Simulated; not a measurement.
YGa2 in space group P6/mmm (No. 191; Y on 1a, Ga on 2d), PBE (plane waves, PAW), all energies at zero smearing, with the estimated change up to a 700 eV cutoff added, with one set of potentials and settings (totals compare only within such a set). Cell of 3 atoms (1 Y, 2 Ga): -11416.709 eV.

| element | reference phase | E (eV/atom) |
|---|---|---|
| Y | P6_3/mmc, 2 atoms in the cell | -3848.6668 |
| Ga | Cmce, 4 atoms in the cell | -3783.0209 |

Formation energy per atom, worked out: (-11416.709 − 1×(-3848.6668) − 2×(-3783.0209))/3 = -0.667 eV/atom (-64 kJ per mol of atoms), at 0 K, without zero-point energy or fitted corrections.

Measured, for comparison: ΔH_f (eV/atom) -0.71 [room temperature; 298 K; as given in Amanda Wang, Ryan Kingsbury, Matthew McDermott et al., Scientific Reports (2021), doi:10.1038/s41598-021-94550-5] against -0.67. The calculation is for a static lattice.

The workflow started from a Materials Project entry (that database holds measured and hypothetical structures alike); the Crystallography Open Database files this formula in space group No. 191, but the cells were not matched. Its standing as an ambient phase is unchecked. The cell was relaxed with PBE under the symmetry of its start; whether a distortion lowers the energy is not shown. The run is not spin-polarised. The references are the lowest solids computed at this level, not always the standard phases.

Potentials: the later of the program's two PAW sets.
